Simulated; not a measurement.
According to plane-wave PAW PBE, Sn in the diamond structure (Fd-3m) relaxes to a = 6.656 Å. Sn has 4 nearest neighbours from 2.88 Å (tetrahedral).

Electronic character: metallic (no gap).

Measured, for comparison: gap (eV) 0.00 [temperature not stated; as given in arXiv:1807.05623] against 0.00 (no spin–orbit coupling); a (Å) 6.477 [static lattice; 0 K; as given in Daniel Mejia-Rodriguez, S. B. Trickey, Physical review. B. (2018), arXiv:1807.09216] against 6.656. The calculation is for a static lattice.

This is a known low-temperature phase of the composition, computed here at zero pressure and temperature. The PBE relaxation kept the symmetry of its start; its stability against distortions is not shown here. Spin–orbit coupling is left out wherever it is not named.

Potentials: the later of the program's two PAW sets.
